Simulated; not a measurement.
Results of PBE-D4 (PAW) for B20 (FeSi-type) RuSi.

Settings: plane-wave cutoff 520 eV, 8×8×8 k mesh, Fermi–Dirac smearing 0.01 eV, no spin polarisation, scalar-relativistic PAW data made under PBE.

Computed at the level's own relaxed cell.

Task: What does this level give for the band gap, smallest direct gap on the k points sampled, bulk modulus B0 and direct gap at Γ?

Result: 
- band gap = 0.25 eV
- smallest direct gap on the k points sampled = 0.34 eV
- bulk modulus B0 = 228 GPa
- direct gap at Γ = 1.36 eV

Measured, for comparison: band gap 0.28 ± 0.03 eV (temperature not stated, no zero-point or thermal correction, resistivity; middle of the range; as tabulated in Tomczak (2018), arXiv:1802.07220).

Note: the bulk modulus comes from volumes at which shape and atoms were relaxed.

Spin–orbit coupling is not included.

Static lattice: no zero-point or thermal effects.

The result took around 8 core-minutes (rough).

The program is a first-principles code.
